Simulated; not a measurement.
**SiH− (triplet): correlated methods under varied settings at distance Si1–H2 = 1.408 Å**

What do other methods and options give for SiH− (triplet) at this geometry, and how long do they take?

Method: the settings change from run to run; program: unnamed code, Gaussian basis.

13 further runs of the same task are left out: 1 for a known fault of the program, 8 that didn't finish, 4 set aside as unsound or not needed. Runs told in other sessions of the task aren't counted.

## 1. The system

The geometry derives from a PBE0/def2-TZVPD stationary point (not a proven minimum). One bond is set to the value named and the two fragments are kept rigid.

2 atoms, charge -1, spin multiplicity 3.

Atoms are counted from 1 here; the program's logs count them from 0.

Bond lengths: Si1–H2 1.408 Å.

## 2. HF (UHF)/aug-cc-pVDZ

File in.yaml:

```yaml
crystal:
  periodic: [false, false, false]
  atoms:
    - {symbol: Si, position_ang: [0.000000, 0.000000, 0.000000]}
    - {symbol: H, position_ang: [0.000000, 0.000000, 1.408000]}
basis:
  gaussian: {orbitals: aug-cc-pVDZ}
total_charge: -1
magnetization: {spin_polarized: true, initial_magnetization: 2}
hamiltonian: {xc: hf}
output: {forces: true, orbitals: {seedname: orbitals}}
```

Run with:

```
> dft run in.yaml --threads 1 --pin off --events-out ev --progress --plain --max-ram 2393MiB
```

Standard output:

```text
Functional definition: HF
  name "HF"
  cite "Fock, Z. Phys. 61, 126 (1930) doi:10.1007/BF01340294"
  parent pbe
  exchange = exact_x
  correlation = 0
363 factors; integrals over basis functions are off by at most 1.2e-3 eV
mean field evaluation 1: about -7875.4705 eV, gradient 7.2e0 eV
mean field evaluation 2: about -7875.4706 eV, gradient 7.1e0 eV
mean field evaluation 4: about -7876.3526 eV, gradient 1.2e0 eV
mean field evaluation 8: about -7876.3956 eV, gradient 7.8e-4 eV
mean field evaluation 16: about -7872.2002 eV, gradient 4.6e-2 eV
mean field -7876.39562316 eV, -289.4522003386 hartree, gradient 1.6e-5 eV, S^2 2.033481; 2 other end points of the search recorded, 0 dependent functions left out
the calculation of the forces begins
reference -7876.39562316 eV, -289.4522003386 hartree; 9, 7 occupied and 27, 29 virtual orbitals, 363 factors
Total energy: -7876.39562316 eV, -289.4522003386 hartree
Atom 0 at     0.000000     0.000000     0.000000 Å, force    -0.000000    -0.000000    -2.723853 eV/Å
Atom 1 at     0.000000     0.000000     1.408000 Å, force     0.000000     0.000000     2.723853 eV/Å
Dipole moment:     0.000000     0.000000     0.180337 e Å
```

Wall time 0.33 s (1 thread of Arm Neoverse V1, shared host).

From the report: ⟨S²⟩ of the determinant 2.033 (pure triplet: 2.00).

## 3. BCCD/cc-pVDZ

File in.yaml:

```yaml
crystal:
  periodic: [false, false, false]
  atoms:
    - {symbol: Si, position_ang: [0.000000, 0.000000, 0.000000]}
    - {symbol: H, position_ang: [0.000000, 0.000000, 1.408000]}
basis:
  gaussian: {orbitals: cc-pVDZ}
total_charge: -1
magnetization: {spin_polarized: true, initial_magnetization: 2}
hamiltonian: {xc: {name: B3LYP}}
correlation: {method: bccd, electrons: outside_noble_gas}
accuracy: high
```

Same command.

Standard output:

```text
Functional definition: B3LYP
  name "B3LYP"
  cite "Stephens, Devlin, Chabalowski & Frisch, J. Phys. Chem. 98, 11623 (1994) doi:10.1021/j100096a001"
  cite "Becke, Phys. Rev. A 38, 3098 (1988) doi:10.1103/PhysRevA.38.3098"
  cite "Lee, Yang & Parr, Phys. Rev. B 37, 785 (1988) doi:10.1103/PhysRevB.37.785"
  cite "Vosko, Wilk & Nusair, Can. J. Phys. 58, 1200 (1980) doi:10.1139/p80-159"
  parameter a0 = 0.2
  parameter ax = 0.72
  parameter ac = 0.81
  exchange = (1 - a0 - ax)*slater_x + ax*b88_x + a0*exact_x
  correlation = (1 - ac)*vwn_rpa_c + ac*lyp_c
415 factors; integrals over basis functions are off by at most 2.6e-9 eV
mean field evaluation 1: about -7891.9302 eV, gradient 3.9e0 eV
mean field evaluation 2: about -7891.9278 eV, gradient 3.9e0 eV
mean field evaluation 4: about -7892.0543 eV, gradient 3.4e-1 eV
mean field evaluation 8: about -7892.0558 eV, gradient 4.6e-3 eV
mean field evaluation 16: about -7892.0558 eV, gradient 1.1e-7 eV
mean field -7892.05582247 eV, -290.0277020483 hartree, gradient 1.0e-8 eV, S^2 2.006079; 0 other end points of the search recorded, 0 dependent functions left out
5 core orbitals not correlated: weight in the atoms' cores, before any rotation towards them, 1.000 or more for the frozen orbitals, at most 0.000 for the correlated occupied ones
reference -7875.85704708 eV, -289.4324080327 hartree; 4, 2 occupied and 14, 16 virtual orbitals, 415 factors
second order -2.09500655 eV of doubles, -0.06445290 eV of singles
cycle   1  -2.54175847 eV  change   -3.8e-1 eV  update   4.8e-2
cycle   2  -2.66819269 eV  change   -1.3e-1 eV  update   1.6e-2
cycle   3  -2.67651725 eV  change   -8.3e-3 eV  update   4.9e-3
cycle   4  -2.67715109 eV  change   -6.3e-4 eV  update   1.8e-3
cycle   5  -2.67701482 eV  change    1.4e-4 eV  update   6.7e-4
cycle   6  -2.67701510 eV  change   -2.8e-7 eV  update   2.1e-4
cycle   7  -2.67704960 eV  change   -3.5e-5 eV  update   6.6e-5
cycle   8  -2.67703459 eV  change    1.5e-5 eV  update   2.0e-5
cycle   9  -2.67703023 eV  change    4.4e-6 eV  update   5.9e-6
cycle  10  -2.67703173 eV  change   -1.5e-6 eV  update   1.7e-6
cycle  11  -2.67703212 eV  change   -3.9e-7 eV  update   5.7e-7
cycle  12  -2.67703202 eV  change    9.4e-8 eV  update   1.5e-7
cycle  13  -2.67703201 eV  change    1.9e-8 eV  update   4.3e-8
cycle  14  -2.67703205 eV  change   -4.0e-8 eV  update   2.1e-8
cycle  15  -2.67703205 eV  change   -7.4e-9 eV  update   1.2e-8
cycle  16  -2.67703205 eV  change   -1.3e-9 eV  update   4.0e-8
cycle  17  -2.67703205 eV  change    4.9e-9 eV  update   1.3e-8
cycle  18  -2.67703205 eV  change    2.3e-9 eV  update   2.5e-9
cycle  19  -2.67703205 eV  change   9.7e-10 eV  update  7.2e-10
cycle  20  -2.67703205 eV  change   8.7e-11 eV  update  1.9e-10
Total energy: -7878.53407913 eV, -289.5307871458 hartree
```

Run time: 1.4 s. Hardware: 1 thread of Arm Neoverse V1, shared host.

From the report: ⟨S²⟩ of the determinant 2.006 (pure triplet: 2.00); correlation -2.6770 eV; largest double amplitude 0.06.

## 4. CCSD on ROHF/cc-pVDZ

File in.yaml:

```yaml
crystal:
  periodic: [false, false, false]
  atoms:
    - {symbol: Si, position_ang: [0.000000, 0.000000, 0.000000]}
    - {symbol: H, position_ang: [0.000000, 0.000000, 1.408000]}
basis:
  gaussian: {orbitals: cc-pVDZ}
total_charge: -1
magnetization: {spin_polarized: false, initial_magnetization: 2}
correlation: {method: ccsd, electrons: outside_noble_gas}
```

Launched as before.

Standard output:

```text
Functional definition: HF
  name "HF"
  cite "Fock, Z. Phys. 61, 126 (1930) doi:10.1007/BF01340294"
  parent pbe
  exchange = exact_x
  correlation = 0
229 factors; integrals over basis functions are off by at most 1.0e-3 eV
mean field evaluation 1: about -7875.3638 eV, gradient 8.2e0 eV
mean field evaluation 2: about -7875.3650 eV, gradient 8.2e0 eV
mean field evaluation 4: about -7875.8400 eV, gradient 5.8e-1 eV
mean field evaluation 8: about -7875.8427 eV, gradient 7.8e-5 eV
mean field evaluation 16: about -7875.8427 eV, gradient 2.4e-6 eV
mean field evaluation 32: about -7872.6550 eV, gradient 2.7e-2 eV
mean field -7875.84271880 eV, -289.4318814778 hartree, gradient 2.4e-6 eV, S^2 2.000000; 1 other end points of the search recorded, 0 dependent functions left out
determinant -7875.84271880 eV, -289.4318814778 hartree, with singles and doubles -7878.57811105 eV, -289.5324052889 hartree
determinant -7872.65496590 eV, -289.3147337195 hartree, with singles and doubles -7875.42536859 eV, -289.4165441408 hartree
5 core orbitals not correlated: weight in the atoms' cores, before any rotation towards them, 1.000 or more for the frozen orbitals, at most 0.000 for the correlated occupied ones
reference -7875.84271880 eV, -289.4318814778 hartree; 4, 2 occupied and 14, 16 virtual orbitals, 229 factors
second order -2.09675155 eV of doubles, -0.07815274 eV of singles
cycle   1  -2.73543932 eV  change   -4.7e-5 eV  update   8.6e-5
cycle   2  -2.73545368 eV  change   -1.4e-5 eV  update   5.5e-5
cycle   3  -2.73544677 eV  change    6.9e-6 eV  update   1.4e-5
cycle   4  -2.73544303 eV  change    3.7e-6 eV  update   5.2e-6
Total energy: -7878.57816183 eV, -289.5324071551 hartree
```

Wall time 0.33 s (1 thread of Arm Neoverse V1, shared host).

From the report: correlation -2.7354 eV; T1 0.021; largest double amplitude 0.06.

## 5. CCSD on UHF/def2-mTZVP

File in.yaml:

```yaml
crystal:
  periodic: [false, false, false]
  atoms:
    - {symbol: Si, position_ang: [0.000000, 0.000000, 0.000000]}
    - {symbol: H, position_ang: [0.000000, 0.000000, 1.408000]}
basis:
  gaussian: {orbitals: def2-mTZVP, fitting: {mean_field: def2-universal-jkfit}}
total_charge: -1
magnetization: {spin_polarized: true, initial_magnetization: 2}
correlation: {method: ccsd, electrons: all}
accuracy: high
```

The command is unchanged.

Standard output:

```text
Functional definition: HF
  name "HF"
  cite "Fock, Z. Phys. 61, 126 (1930) doi:10.1007/BF01340294"
  parent pbe
  exchange = exact_x
  correlation = 0
146 factors; integrals over basis functions are off by at most 5.7e-1 eV
mean field evaluation 1: about -7875.5091 eV, gradient 6.8e0 eV
mean field evaluation 2: about -7876.0644 eV, gradient 2.3e0 eV
mean field evaluation 4: about -7876.1468 eV, gradient 3.0e-1 eV
mean field evaluation 8: about -7876.0645 eV, gradient 2.3e0 eV
mean field evaluation 16: about -7873.0256 eV, gradient 8.7e-2 eV
mean field evaluation 32: about -7873.0183 eV, gradient 4.4e-1 eV
mean field -7876.14877505 eV, -289.4431288378 hartree, gradient 9.3e-8 eV, S^2 2.025669; 1 other end points of the search recorded, 0 dependent functions left out
determinant -7876.14877505 eV, -289.4431288378 hartree, with singles and doubles -7879.05781026 eV, -289.5500339099 hartree
determinant -7873.02599790 eV, -289.3283688941 hartree, with singles and doubles -7875.92849884 eV, -289.4350338364 hartree
reference -7876.14877505 eV, -289.4431288378 hartree; 9, 7 occupied and 16, 18 virtual orbitals, 146 factors
second order -2.44009030 eV of doubles, -0.00000000 eV of singles
cycle   1  -2.90911455 eV  change   -7.9e-5 eV  update   3.1e-4
cycle   2  -2.90911613 eV  change   -1.6e-6 eV  update   2.0e-4
cycle   3  -2.90912186 eV  change   -5.7e-6 eV  update   5.6e-5
cycle   4  -2.90911295 eV  change    8.9e-6 eV  update   2.2e-5
cycle   5  -2.90913319 eV  change   -2.0e-5 eV  update   6.1e-6
cycle   6  -2.90913953 eV  change   -6.3e-6 eV  update   1.3e-6
cycle   7  -2.90913924 eV  change    2.9e-7 eV  update   4.2e-7
cycle   8  -2.90913909 eV  change    1.6e-7 eV  update   1.2e-7
cycle   9  -2.90913909 eV  change   -2.9e-9 eV  update   2.9e-8
cycle  10  -2.90913907 eV  change    1.8e-8 eV  update   1.3e-8
cycle  11  -2.90913910 eV  change   -2.7e-8 eV  update   2.4e-8
cycle  12  -2.90913910 eV  change   -5.6e-9 eV  update   9.7e-9
cycle  13  -2.90913910 eV  change  -9.2e-10 eV  update   2.9e-9
cycle  14  -2.90913910 eV  change  -6.1e-11 eV  update  9.2e-10
Total energy: -7879.05791416 eV, -289.5500377280 hartree
```

Run time: 0.57 s. Hardware: 1 thread of Arm Neoverse V1, shared host.

From the report: ⟨S²⟩ of the determinant 2.026 (pure triplet: 2.00); correlation -2.9091 eV; T1 0.010; largest double amplitude 0.05.

## 6. HF (UHF)/cc-pVTZ-DK

File in.yaml:

```yaml
crystal:
  periodic: [false, false, false]
  atoms:
    - {symbol: Si, position_ang: [0.000000, 0.000000, 0.000000]}
    - {symbol: H, position_ang: [0.000000, 0.000000, 1.408000]}
basis:
  gaussian: {orbitals: cc-pVTZ-DK}
total_charge: -1
magnetization: {spin_polarized: true, initial_magnetization: 2}
hamiltonian: {xc: hf}
output: {forces: true, orbitals: {seedname: orbitals}}
```

The command is unchanged.

Standard output:

```text
Functional definition: HF
  name "HF"
  cite "Fock, Z. Phys. 61, 126 (1930) doi:10.1007/BF01340294"
  parent pbe
  exchange = exact_x
  correlation = 0
416 factors; their error is unknown
mean field evaluation 1: about -7891.9113 eV, gradient 6.9e0 eV
mean field evaluation 2: about -7892.4624 eV, gradient 2.5e0 eV
mean field evaluation 4: about -7892.5712 eV, gradient 3.7e-1 eV
mean field evaluation 8: about -7892.7780 eV, gradient 1.2e-1 eV
mean field -7892.77814305 eV, -290.0542468400 hartree, gradient 1.3e-5 eV, S^2 2.038728; 0 other end points of the search recorded, 0 dependent functions left out
the calculation of the forces begins
reference -7892.77814305 eV, -290.0542468400 hartree; 9, 7 occupied and 39, 41 virtual orbitals, 416 factors
Total energy: -7892.77814305 eV, -290.0542468400 hartree
Relativity: scalar
Atom 0 at     0.000000     0.000000     0.000000 Å, force    -0.000000    -0.000000    -2.666801 eV/Å
Atom 1 at     0.000000     0.000000     1.408000 Å, force     0.000000     0.000000     2.666801 eV/Å
Dipole moment:    -0.000000    -0.000000     0.144804 e Å
```

Run time: 0.21 s. Hardware: 1 thread of Arm Neoverse V1, shared host.

From the report: ⟨S²⟩ of the determinant 2.039 (pure triplet: 2.00).

(Continued in part 2 of 2.)
